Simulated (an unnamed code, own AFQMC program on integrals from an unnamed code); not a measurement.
**NS (doublet): quantum Monte Carlo beside coupled cluster, aug-cc-pVDZ**

How near does AFQMC come to the top of the ladder for NS (doublet)?


To be run: PBE (unrestricted); r2SCAN (unrestricted); PBE0 (unrestricted); B3LYP (unrestricted); wB97M-V (unrestricted); B2PLYP (unrestricted); CCSD(T) on UHF; CCSDT(Q) on UHF; CCSD(T) on UHF; MP2 on UHF; Phaseless AFQMC, CISD trial on UHF; Phaseless AFQMC, single-determinant trial on UHF; Free-projection AFQMC, CISD trial on UHF; CCSD(T) on ROHF; CCSDT(Q) on ROHF; Phaseless AFQMC, CISD trial on ROHF; Phaseless AFQMC, single-determinant trial on ROHF.

2 further runs of the same task are left out: 2 that didn't finish.

## (1) The geometry

The geometry is a PBE0/def2-TZVPD stationary point (not a proven minimum) of the parent state, kept for this charge and spin.

2 atoms, charge 0, spin multiplicity 2.

Atoms are counted from 1 here; the program's logs count them from 0.

Bond lengths: N1–S2 1.553 Å.

## (2) PBE (unrestricted)

in.yaml reads:

```yaml
crystal:
  periodic: [false, false, false]
  atoms:
    - {symbol: N, position_ang: [0.000000, 0.000000, 0.000000]}
    - {symbol: S, position_ang: [0.000000, 0.000000, 1.553400]}
basis:
  gaussian: {orbitals: aug-cc-pVDZ}
magnetization: {spin_polarized: true, initial_magnetization: 1}
hamiltonian: {xc: {name: PBE}}
output: {orbitals: {seedname: orbitals}}
```

On the command line:

```console
dft run in.yaml --threads 1 --pin off --events-out ev --progress --plain --max-ram 1843MiB
```

Output:

```text
Functional definition: PBE
  name "PBE"
  cite "Perdew, Burke & Ernzerhof, Phys. Rev. Lett. 77, 3865 (1996) doi:10.1103/PhysRevLett.77.3865"
  parent pbe
  parameter kappa = 0.804
  parameter beta = 0.06672455060314922
  exchange = pbe_x(kappa = kappa, mu = beta*pi^2/3)
  correlation = pbe_c(beta = beta)
560 factors; their error is unknown
mean field evaluation 1: about -12305.5478 eV, gradient 5.1e1 eV
mean field evaluation 2: about -12203.1985 eV, gradient 1.1e2 eV
mean field evaluation 4: about -12317.0844 eV, gradient 4.5e0 eV
mean field evaluation 8: about -12317.2181 eV, gradient 3.0e-2 eV
mean field evaluation 16: about -12317.1152 eV, gradient 3.6e0 eV
mean field -12317.20758943 eV, -452.6490300083 hartree, gradient 5.5e-5 eV, S^2 0.753863; 3 other end points of the search recorded, 0 dependent functions left out
reference -12317.20763586 eV, -452.6490317146 hartree; 12, 11 occupied and 38, 39 virtual orbitals, 560 factors
Total energy: -12317.20763586 eV, -452.6490317146 hartree
```

It took 1.2 s on 1 thread of Arm Neoverse V1, shared host; peak memory 0.36 GiB.

From the report: ⟨S²⟩ of the determinant 0.754 (pure doublet: 0.75).

## (3) r2SCAN (unrestricted)

in.yaml, as its differences from that of step 2:

```diff
@@ -8,3 +8,2 @@
 magnetization: {spin_polarized: true, initial_magnetization: 1}
-hamiltonian: {xc: {name: PBE}}
-output: {orbitals: {seedname: orbitals}}
+hamiltonian: {xc: {name: r2SCAN}}
```

The command is unchanged.

Output:

```text
Functional definition: r2SCAN
  name "r2SCAN"
  cite "Furness, Kaplan, Ning, Perdew & Sun, J. Phys. Chem. Lett. 11, 8208 (2020) doi:10.1021/acs.jpclett.0c02405"
  cite "Furness, Kaplan, Ning, Perdew & Sun, J. Phys. Chem. Lett. 11, 9248 (2020) doi:10.1021/acs.jpclett.0c03077"
  parent r2scan
  parameter k0 = 0.174
  parameter k1 = 0.065
  parameter a1 = 4.9479
  exchange = r2scan_x(k0 = k0, k1 = k1, a1 = a1)
  correlation = r2scan_c
560 factors; their error is unknown
mean field evaluation 1: about -12312.1542 eV, gradient 4.5e1 eV
mean field evaluation 2: about -12232.3713 eV, gradient 1.0e2 eV
mean field evaluation 4: about -12321.7202 eV, gradient 3.3e0 eV
mean field evaluation 8: about -12321.7921 eV, gradient 1.5e-1 eV
mean field evaluation 16: about -12321.7829 eV, gradient 2.1e-4 eV
mean field evaluation 32: about -12320.3225 eV, gradient 6.9e0 eV
mean field -12321.78290933 eV, -452.8171699135 hartree, gradient 1.9e-5 eV, S^2 0.758296; 5 other end points of the search recorded, 0 dependent functions left out
reference -12321.78293188 eV, -452.8171707422 hartree; 12, 11 occupied and 38, 39 virtual orbitals, 560 factors
Total energy: -12321.78293188 eV, -452.8171707422 hartree
```

Wall time 3.6 s (1 thread of Arm Neoverse V1, shared host); peak memory 0.36 GiB.

From the report: ⟨S²⟩ of the determinant 0.758 (pure doublet: 0.75).

## (4) PBE0 (unrestricted)

in.yaml, as its differences from that of step 3:

```diff
@@ -8,2 +8,3 @@
 magnetization: {spin_polarized: true, initial_magnetization: 1}
-hamiltonian: {xc: {name: r2SCAN}}
+hamiltonian: {xc: {name: PBE0}}
+output: {orbitals: {seedname: orbitals}}
```

The command is unchanged.

Output:

```text
Functional definition: PBE0
  name "PBE0"
  cite "Adamo & Barone, J. Chem. Phys. 110, 6158 (1999) doi:10.1063/1.478522"
  cite "Perdew, Burke & Ernzerhof, Phys. Rev. Lett. 77, 3865 (1996) doi:10.1103/PhysRevLett.77.3865"
  parent pbe
  parameter a = 0.25
  parameter kappa = 0.804
  parameter beta = 0.06672455060314922
  exchange = (1 - a)*pbe_x(kappa = kappa, mu = beta*pi^2/3) + a*exact_x
  correlation = pbe_c(beta = beta)
510 factors; integrals over basis functions are off by at most 7.2e-4 eV
mean field evaluation 1: about -12311.3490 eV, gradient 3.7e1 eV
mean field evaluation 2: about -12280.9903 eV, gradient 7.8e1 eV
mean field evaluation 4: about -12317.7040 eV, gradient 2.3e0 eV
mean field evaluation 8: about -12317.7483 eV, gradient 9.8e-2 eV
mean field evaluation 16: about -12317.7492 eV, gradient 8.5e-4 eV
mean field -12317.74919446 eV, -452.6689336261 hartree, gradient 4.9e-5 eV, S^2 0.762444; 2 other end points of the search recorded, 0 dependent functions left out
reference -12317.74923031 eV, -452.6689349436 hartree; 12, 11 occupied and 38, 39 virtual orbitals, 510 factors
Total energy: -12317.74923031 eV, -452.6689349436 hartree
```

Run time: 1.4 s. Hardware: 1 thread of Arm Neoverse V1, shared host; peak memory 0.36 GiB.

From the report: ⟨S²⟩ of the determinant 0.762 (pure doublet: 0.75).

## (5) B3LYP (unrestricted)

in.yaml, as its differences from that of step 4:

```diff
@@ -8,3 +8,2 @@
 magnetization: {spin_polarized: true, initial_magnetization: 1}
-hamiltonian: {xc: {name: PBE0}}
-output: {orbitals: {seedname: orbitals}}
+hamiltonian: {xc: {name: B3LYP}}
```

Launched as before.

Output (excerpt; [...] marks lines left out):

```text
Functional definition: B3LYP
  name "B3LYP"
  cite "Stephens, Devlin, Chabalowski & Frisch, J. Phys. Chem. 98, 11623 (1994) doi:10.1021/j100096a001"
  cite "Becke, Phys. Rev. A 38, 3098 (1988) doi:10.1103/PhysRevA.38.3098"
  cite "Lee, Yang & Parr, Phys. Rev. B 37, 785 (1988) doi:10.1103/PhysRevB.37.785"
  cite "Vosko, Wilk & Nusair, Can. J. Phys. 58, 1200 (1980) doi:10.1139/p80-159"
[...]
510 factors; integrals over basis functions are off by at most 7.2e-4 eV
[...]
mean field -12323.77658081 eV, -452.8904359889 hartree, gradient 5.5e-5 eV, S^2 0.759177; 0 other end points of the search recorded, 0 dependent functions left out
reference -12323.77678454 eV, -452.8904434760 hartree; 12, 11 occupied and 38, 39 virtual orbitals, 510 factors
Total energy: -12323.77678454 eV, -452.8904434760 hartree
```

Run time: 1.2 s. Hardware: 1 thread of Arm Neoverse V1, shared host; peak memory 0.36 GiB.

From the report: ⟨S²⟩ of the determinant 0.759 (pure doublet: 0.75).

## (6) wB97M-V (unrestricted)

in.yaml, as its differences from that of step 5:

```diff
@@ -8,2 +8,3 @@
 magnetization: {spin_polarized: true, initial_magnetization: 1}
-hamiltonian: {xc: {name: B3LYP}}
+hamiltonian: {xc: {name: wB97M-V}}
+output: {orbitals: {seedname: orbitals}}
```

Same command.

Output (excerpt; [...] marks lines left out):

```text
Functional definition: wB97M-V
  name "wB97M-V"
  cite "Mardirossian & Head-Gordon, J. Chem. Phys. 144, 214110 (2016) doi:10.1063/1.4952647"
  cite "Becke, J. Chem. Phys. 107, 8554 (1997) doi:10.1063/1.475007"
  cite "Vydrov & Van Voorhis, J. Chem. Phys. 133, 244103 (2010) doi:10.1063/1.3521275"
  # Of w^i u^j: cxij and so on, Table III.
[...]
  gx(w, u) = 1 - cx + cx01*u + cx10*w
  gss(w, u) = css00 + css04*u^4 + css10*w + css20*w^2 + css43*w^4*u^3
  gos(w, u) = cos00 + cos10*w + (cos20 + cos21*u)*w^2 + (cos60 + cos61*u)*w^6
[...]
      + integral(e_c_pw_mod_opposite_spin*gos(b97_w_opposite, b97_u_opposite)) + vv10(b, c)
510 factors; integrals over basis functions are off by at most 7.2e-4 eV
170 factors; integrals over basis functions are off by at most 2.1e-5 eV
[...]
mean field -12322.35767070 eV, -452.8382920042 hartree, gradient 8.6e-5 eV, S^2 0.761229; 0 other end points of the search recorded, 0 dependent functions left out
reference -12322.35772060 eV, -452.8382938378 hartree; 12, 11 occupied and 38, 39 virtual orbitals, 510 factors
Total energy: -12322.35772060 eV, -452.8382938378 hartree
```

Wall time 4.9 s (1 thread of Arm Neoverse V1, shared host); peak memory 0.36 GiB.

From the report: ⟨S²⟩ of the determinant 0.761 (pure doublet: 0.75).

## (7) B2PLYP (unrestricted)

in.yaml, as its differences from that of step 6:

```diff
@@ -8,3 +8,3 @@
 magnetization: {spin_polarized: true, initial_magnetization: 1}
-hamiltonian: {xc: {name: wB97M-V}}
-output: {orbitals: {seedname: orbitals}}
+hamiltonian: {xc: {name: B2PLYP}}
+correlation: {electrons: outside_noble_gas}
```

Launched as before.

Output (excerpt; [...] marks lines left out):

```text
Functional definition: B2PLYP
  name "B2PLYP"
  cite "Grimme, J. Chem. Phys. 124, 034108 (2006) doi:10.1063/1.2148954"
  cite "Becke, Phys. Rev. A 38, 3098 (1988) doi:10.1103/PhysRevA.38.3098"
  cite "Lee, Yang & Parr, Phys. Rev. B 37, 785 (1988) doi:10.1103/PhysRevB.37.785"
[...]
510 factors; integrals over basis functions are off by at most 7.2e-4 eV
[...]
mean field -12315.67122450 eV, -452.5925696384 hartree, gradient 4.0e-6 eV, S^2 0.861290; 2 other end points of the search recorded, 0 dependent functions left out
6 core orbitals not correlated: weight in the atoms' cores, before any rotation towards them, 1.000 or more for the frozen orbitals, at most 0.000 for the correlated occupied ones
reference -12315.67135260 eV, -452.5925743463 hartree; 6, 5 occupied and 38, 39 virtual orbitals, 510 factors
second order -10.22974452 eV of doubles, -0.00000000 eV of singles
Total energy: -12318.43338362 eV, -452.6940771141 hartree
```

It took 2.5 s on 1 thread of Arm Neoverse V1, shared host; peak memory 0.36 GiB.

From the report: ⟨S²⟩ of the determinant 0.861 (pure doublet: 0.75).

## (8) CCSD(T) on UHF

in.yaml, as its differences from that of step 7:

```diff
@@ -8,3 +8,2 @@
 magnetization: {spin_polarized: true, initial_magnetization: 1}
-hamiltonian: {xc: {name: B2PLYP}}
-correlation: {electrons: outside_noble_gas}
+correlation: {method: ccsd_t, electrons: outside_noble_gas, hamiltonian_folder: ham}
```

Launched as before.

Output (excerpt; [...] marks lines left out):

```text
Functional definition: HF
  name "HF"
  cite "Fock, Z. Phys. 61, 126 (1930) doi:10.1007/BF01340294"
  parent pbe
[...]
510 factors; integrals over basis functions are off by at most 7.2e-4 eV
[...]
mean field -12297.64207936 eV, -451.9300107751 hartree, gradient 3.0e-6 eV, S^2 1.298134; 10 other end points of the search recorded, 0 dependent functions left out
determinant -12297.64207936 eV, -451.9300107751 hartree, with singles and doubles -12305.62439736 eV, -452.2233555511 hartree
determinant -12297.25642101 eV, -451.9158380925 hartree, with singles and doubles -12305.61577791 eV, -452.2230387921 hartree
determinant -12294.99018403 eV, -451.8325554194 hartree, with singles and doubles -12301.87188164 eV, -452.0854531421 hartree
determinant -12297.64207936 eV, -451.9300107751 hartree, with singles and doubles -12305.67094326 eV, -452.2250660813 hartree
determinant -12297.25642101 eV, -451.9158380925 hartree, with singles and doubles -12305.65621954 eV, -452.2245249949 hartree
6 core orbitals not correlated: weight in the atoms' cores, before any rotation towards them, 1.000 or more for the frozen orbitals, at most 0.000 for the correlated occupied ones
reference -12297.25642101 eV, -451.9158380925 hartree; 6, 5 occupied and 38, 39 virtual orbitals, 510 factors
second order -7.22636696 eV of doubles, -0.00000000 eV of singles
cycle   1  -8.39979671 eV  change    1.8e-6 eV  update   2.6e-6
perturbative correction -0.45377370 eV, -0.0166758758 hartree
Total energy: -12306.10999142 eV, -452.2412008037 hartree
```

Run time: 6 s. Hardware: 1 thread of Arm Neoverse V1, shared host; peak memory 0.36 GiB.

From the report: ⟨S²⟩ of the determinant 1.135 (pure doublet: 0.75); correlation -8.8536 eV; T1 0.085; largest double amplitude 0.15.

This run also writes the integrals to the folder ham.

## (9) CCSDT(Q) on UHF

in.yaml, as its differences from that of step 8:

```diff
@@ -8,2 +8,2 @@
 magnetization: {spin_polarized: true, initial_magnetization: 1}
-correlation: {method: ccsd_t, electrons: outside_noble_gas, hamiltonian_folder: ham}
+correlation: {method: ccsdt_q, electrons: outside_noble_gas}
```

The command is unchanged.

Output (excerpt; [...] marks lines left out):

```text
Functional definition: HF
  name "HF"
  cite "Fock, Z. Phys. 61, 126 (1930) doi:10.1007/BF01340294"
  parent pbe
[...]
846 factors; integrals over basis functions are off by at most 1.4e-7 eV
[...]
mean field -12297.64210441 eV, -451.9300116959 hartree, gradient 3.5e-6 eV, S^2 1.298133; 10 other end points of the search recorded, 0 dependent functions left out
determinant -12297.64210441 eV, -451.9300116959 hartree, with singles and doubles -12305.62442555 eV, -452.2233565870 hartree
determinant -12297.25644934 eV, -451.9158391333 hartree, with singles and doubles -12305.61580306 eV, -452.2230397164 hartree
determinant -12294.99020862 eV, -451.8325563233 hartree, with singles and doubles -12301.87190862 eV, -452.0854541336 hartree
determinant -12297.64210441 eV, -451.9300116959 hartree, with singles and doubles -12305.67096645 eV, -452.2250669338 hartree
determinant -12297.25644934 eV, -451.9158391333 hartree, with singles and doubles -12305.65624221 eV, -452.2245258277 hartree
[...]
6 core orbitals not correlated: weight in the atoms' cores, before any rotation towards them, 1.000 or more for the frozen orbitals, at most 0.000 for the correlated occupied ones
reference -12297.25644934 eV, -451.9158391333 hartree; 6, 5 occupied and 38, 39 virtual orbitals, 846 factors
second order -7.22636903 eV of doubles, -0.00000000 eV of singles
cycle   1  -7.48212871 eV  change   -2.6e-1 eV  update   1.4e-1
[...]
cycle  26  -8.89556327 eV  change    2.4e-7 eV  update   1.3e-7
perturbative correction -0.06511669 eV, -0.0023929942 hartree
Total energy: -12306.21712930 eV, -452.2451380483 hartree
```

Wall time 60 s (1 thread of Arm Neoverse V1, shared host); peak memory 0.63 GiB.

From the report: ⟨S²⟩ of the determinant 1.135 (pure doublet: 0.75); correlation -8.9607 eV; T1 0.090; largest double amplitude 0.17.

## (10) CCSD(T) on UHF

in.yaml reads:

```yaml
crystal:
  periodic: [false, false, false]
  atoms:
    - {symbol: N, position_ang: [0.000000, 0.000000, 0.000000]}
    - {symbol: S, position_ang: [0.000000, 0.000000, 1.553400]}
basis:
  gaussian: {orbitals: "def2-TZVPPD.json"}
magnetization: {spin_polarized: true, initial_magnetization: 1}
correlation: {method: ccsd_t, electrons: outside_noble_gas}
```

The command is unchanged.

Output (excerpt; [...] marks lines left out):

```text
Functional definition: HF
  name "HF"
  cite "Fock, Z. Phys. 61, 126 (1930) doi:10.1007/BF01340294"
  parent pbe
[...]
538 factors; integrals over basis functions are off by at most 1.2e-3 eV
[...]
mean field -12298.31171776 eV, -451.9546195326 hartree, gradient 2.5e-6 eV, S^2 1.318671; 10 other end points of the search recorded, 0 dependent functions left out
determinant -12298.31171776 eV, -451.9546195326 hartree, with singles and doubles -12307.83063809 eV, -452.3044334026 hartree
determinant -12297.93195527 eV, -451.9406635184 hartree, with singles and doubles -12307.83597515 eV, -452.3046295360 hartree
determinant -12295.77824131 eV, -451.8615159902 hartree, with singles and doubles -12304.25412393 eV, -452.1729989316 hartree
determinant -12298.31171776 eV, -451.9546195326 hartree, with singles and doubles -12307.85107720 eV, -452.3051845259 hartree
determinant -12297.93195527 eV, -451.9406635184 hartree, with singles and doubles -12307.83910784 eV, -452.3047446601 hartree
[...]
6 core orbitals not correlated: weight in the atoms' cores, before any rotation towards them, 1.000 or more for the frozen orbitals, at most 0.000 for the correlated occupied ones
reference -12297.93195527 eV, -451.9406635184 hartree; 6, 5 occupied and 76, 77 virtual orbitals, 538 factors
second order -8.71506337 eV of doubles, -0.00000000 eV of singles
cycle   1  -9.90716362 eV  change   -1.1e-5 eV  update   5.7e-6
cycle   2  -9.90716207 eV  change    1.6e-6 eV  update   2.2e-6
perturbative correction -0.63697977 eV, -0.0234085748 hartree
Total energy: -12308.47609710 eV, -452.3281535838 hartree
```

It took 20 s on 1 thread of Arm Neoverse V1, shared host; peak memory 0.42 GiB.

From the report: ⟨S²⟩ of the determinant 1.170 (pure doublet: 0.75); correlation -10.5441 eV; T1 0.085; largest double amplitude 0.14.

## (11) MP2 on UHF

in.yaml reads:

```yaml
crystal:
  periodic: [false, false, false]
  atoms:
    - {symbol: N, position_ang: [0.000000, 0.000000, 0.000000]}
    - {symbol: S, position_ang: [0.000000, 0.000000, 1.553400]}
basis:
  gaussian: {orbitals: "def2-QZVPPD.json"}
magnetization: {spin_polarized: true, initial_magnetization: 1}
correlation: {method: mp2, electrons: outside_noble_gas}
```

Same command.

Output (excerpt; [...] marks lines left out):

```text
Functional definition: HF
  name "HF"
  cite "Fock, Z. Phys. 61, 126 (1930) doi:10.1007/BF01340294"
  parent pbe
[...]
857 factors; integrals over basis functions are off by at most 1.2e-3 eV
[...]
mean field -12298.67258684 eV, -451.9678812266 hartree, gradient 1.8e-6 eV, S^2 1.321307; 6 other end points of the search recorded, 0 dependent functions left out
6 core orbitals not correlated: weight in the atoms' cores, before any rotation towards them, 1.000 or more for the frozen orbitals, at most 0.000 for the correlated occupied ones
reference -12298.67258684 eV, -451.9678812266 hartree; 6, 5 occupied and 130, 131 virtual orbitals, 857 factors
second order -8.79718952 eV of doubles, -0.00000000 eV of singles
Total energy: -12307.46977635 eV, -452.2911719784 hartree
```

Run time: 8.5 s. Hardware: 1 thread of Arm Neoverse V1, shared host; peak memory 0.36 GiB.

From the report: ⟨S²⟩ of the determinant 1.321 (pure doublet: 0.75). The determinant is far from a pure spin state, so its energy mixes those of several spin states (harmless only where they are near-degenerate, as at dissociation).

## (12) Phaseless AFQMC, CISD trial on UHF

It reads the integrals that the CCSD(T) run on this determinant wrote.

On the command line:

```console
afqmc ham --method phaseless --trial cisd --walkers 60 --populations 1 --least-time 40 --time-step 0.005 --steps-per-block 50 --equilibration-blocks 28 --max-blocks 300 --target-error 0.0004 --factor-cut 1e-05 --start spin_pure --seed 1218 --release-times 0.24,0.51,0.99,1.62,2.4 --release-step 0.03 --release-every 4 --taylor-order 6
```

Output:

```text
orbitals 44  electrons 6 5  factors 327 of 510
reference energy -451.91583809 Eh
CCSD correlation -0.30868693 Eh in 16 cycles, weight of the determinant in the CISD state 0.7284
energy of the start -452.190037 Eh
 block  time / (1/Eh)  mean weight  energy / Eh
     1     0.250  1.0018  -452.203237
     2     0.500  0.9986  -452.214434
     3     0.750  0.9980  -452.224089
     4     1.000  0.9982  -452.229182
     5     1.250  1.0041  -452.238592
     6     1.500  1.0023  -452.229308
     7     1.750  0.9994  -452.230657
     8     2.000  1.0007  -452.230771
     9     2.250  0.9995  -452.239861
    10     2.500  1.0007  -452.242920
    17     4.250  1.0004  -452.239573
    25     6.250  1.0000  -452.237069
    33     8.250  1.0010  -452.244650
    41    10.250  1.0017  -452.248744
    49    12.250  1.0013  -452.226730
    57    14.250  0.9996  -452.245523
    65    16.250  0.9988  -452.260188
    73    18.250  1.0001  -452.242706
    81    20.250  1.0023  -452.234561
    89    22.250  1.0000  -452.240991
    97    24.250  1.0008  -452.234384
   105    26.250  0.9994  -452.235370
   113    28.250  0.9999  -452.236127
   121    30.250  1.0013  -452.246734
   129    32.250  1.0007  -452.243222
   137    34.250  0.9973  -452.225759
   145    36.250  1.0014  -452.239394
   153    38.250  0.9970  -452.232344
   161    40.250  0.9987  -452.241316
   169    42.250  1.0019  -452.249989
   177    44.250  0.9997  -452.243552
   185    46.250  1.0011  -452.235098
   193    48.250  0.9984  -452.250979
   201    50.250  0.9960  -452.253555
   209    52.250  0.9990  -452.240193
   217    54.250  0.9983  -452.249503
   225    56.250  0.9993  -452.262222
   233    58.250  0.9975  -452.258248
   241    60.250  0.9971  -452.228563
   249    62.250  0.9987  -452.244413
   257    64.250  0.9973  -452.233389
   265    66.250  1.0020  -452.240306
   273    68.250  1.0006  -452.239344
   281    70.250  1.0013  -452.228363
   289    72.250  1.0034  -452.233149
   297    74.250  1.0002  -452.240323
   305    76.250  1.0005  -452.256175
   313    78.250  1.0017  -452.229404
   321    80.250  0.9998  -452.239132
blocks merged  error / Eh  count
     1  0.000686  300
     2  0.000878  150
     4  0.001129  75
     8  0.001486  37
    16  0.001816  18
    32  0.002006  9
released: time / (1/Eh)  energy / Eh  error  mean overlap
  0.24  -452.241542  0.001268  0.9951
  0.51  -452.243558  0.001420  0.9778
  0.99  -452.243916  0.001267  0.9742
  1.62  -452.243480  0.001392  0.9663
  2.40  -452.248158  0.001729  0.9328
energy -452.241373 +/- 0.001816 Eh
```

Energy -12306.1147 ± 0.0494 eV. The run doesn't count as converged. Caveats: constraint bias not in the error; error above the target.

(Part 1 of 2 ends here.)
